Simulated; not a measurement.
**Data sheet: TiSi2 (DFT)**

TiSi2:
```yaml
crystal:
  lattice:
    - [0.00000, 4.08841, 4.25386]
    - [2.37805, 0.00000, 4.25386]
    - [2.37805, 4.08841, 0.00000]
  atoms:
    - { symbol: Ti, position: [0.50000, 0.50000, 0.50000] }
    - { symbol: Ti, position: [0.75000, 0.75000, 0.75000] }
    - { symbol: Si, position: [0.83666, 0.16334, 0.83666] }
    - { symbol: Si, position: [0.16334, 0.83666, 0.16334] }
    - { symbol: Si, position: [0.41334, 0.08666, 0.41334] }
    - { symbol: Si, position: [0.08666, 0.41334, 0.08666] }
```

Space group Fddd (No. 70); conventional cell a = 4.7561 Å, b = 8.1768 Å, c = 8.5077 Å, α = β = γ = 90.00°.

Method: PBEsol (plane waves, PAW). The cell and atoms are relaxed at this level. Other levels are named where they apply.

**Cell and energy**

- Volume per atom = 13.79 Å³
- Density = 4.18 g/cm³
- Formation energy from the elements (no fitted shifts) = -0.67 eV/atom

**Electronic structure**

- Electronic character: metallic (no gap)
- Density of states at the Fermi level: 0.38 states/eV per atom (mean over ±0.08 eV)

**Mechanics**

Bulk modulus (Birch–Murnaghan fit): 151 GPa
Pressure derivative B′: 4.3
Elastic constants (relaxed ions, GPa): C11 = 339, C22 = 339, C33 = 427, C12 = 31.6, C13 = 86.1, C23 = 26.4, C44 = 76.6, C55 = 112, C66 = 124
Mechanical stability: stable (all eigenvalues of C positive)
Hill bulk and shear moduli: 153 and 122 GPa
Young's modulus: 289 GPa
Poisson's ratio: 0.19
Debye temperature from the elastic constants: 739 K

**Phonons**

* **Highest zone-centre frequency**: 440 cm⁻¹
* **Zone-centre stability**: no imaginary mode at Γ

Measured values beside these (the calculation is for a static lattice, so differences also hold thermal and zero-point effects unless the basis says static lattice):

| quantity | measured | PBEsol | basis and source |
|---|---|---|---|
| ΔH_f (eV/atom) | -0.59 | -0.67 | room temperature; 298 K; as given in Amanda Wang, Ryan Kingsbury, Matthew McDermott et al., Scientific Reports (2021), doi:10.1038/s41598-021-94550-5 |

The cell was relaxed with PBEsol under the symmetry of its start. The run is not spin-polarised. As this level gives no gap, shear constants depend on the k-mesh and smearing (Fermi–Dirac, 0.1 eV here). As this level gives no gap, phonon frequencies hold no LO–TO term and depend on the k-mesh and smearing (Fermi–Dirac, 0.1 eV here). The references are the lowest solids computed at this level, not always the standard phases.

Potentials: the earlier of the program's two PAW sets. The files were generated under PBE; for other functionals the program regenerates the frozen cores, and for LDA and PBEsol the local potential too.
